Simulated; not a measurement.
1T (CdI2-type) HfS2 was calculated with r²SCAN (plane waves, PAW).

Numerical settings: plane-wave cutoff 600 eV, 12×12×6 k mesh (along the axes of the cell as run), scalar-relativistic PAW data made under PBE.

Cell (relaxed at this level):

```cif
data_HfS2
_chemical_formula_sum 'Hf1 S2'
_space_group_name_H-M_alt 'P-3m1'
_space_group_IT_number 164
_space_group_name_Hall '-P 3 2"'
_cell_length_a 3.64756
_cell_length_b 3.64756
_cell_length_c 6.13447
_cell_angle_alpha 90.000
_cell_angle_beta 90.000
_cell_angle_gamma 120.000
loop_
_atom_site_label
_atom_site_type_symbol
_atom_site_symmetry_multiplicity
_atom_site_Wyckoff_symbol
_atom_site_fract_x
_atom_site_fract_y
_atom_site_fract_z
_atom_site_occupancy
Hf1 Hf 1 a 0.00000 0.00000 0.00000 1
S1 S 2 d 0.33333 0.66667 0.23355 1
```

Problem. Give the computed elastic constant C11, Voigt–Reuss–Hill bulk modulus, elastic constant C44, elastic constant C12, elastic constant C13, elastic constant C33 and elastic constant C66.

Solution. 
- elastic constant C11: 143 GPa
- Voigt–Reuss–Hill bulk modulus: 27.8 GPa
- elastic constant C44: 4.93 GPa
- elastic constant C12: 26.1 GPa
- elastic constant C13: 3.34 GPa
- elastic constant C33: 16.6 GPa
- elastic constant C66: 58.5 GPa

Measured, for comparison: elastic constant C33 39.4 GPa (temperature not stated, no zero-point or thermal correction; as tabulated in Björkman et al. (2012), arXiv:1206.3542). Computed (rounded) less measured: elastic constant C33 -58 %.

Note: the cell comes from a level without a dispersion term, which matters for the spacing of layers, chains or molecules; the cell has widely spaced layers and the level no dispersion term, so their spacing and the moduli can rest on weak binding.

Elastic constants are with the ions relaxed.

Spin–orbit coupling is not included.

The computed numbers hold no vibrational or temperature effects.

The program is a quantum-chemistry and plane-wave code.
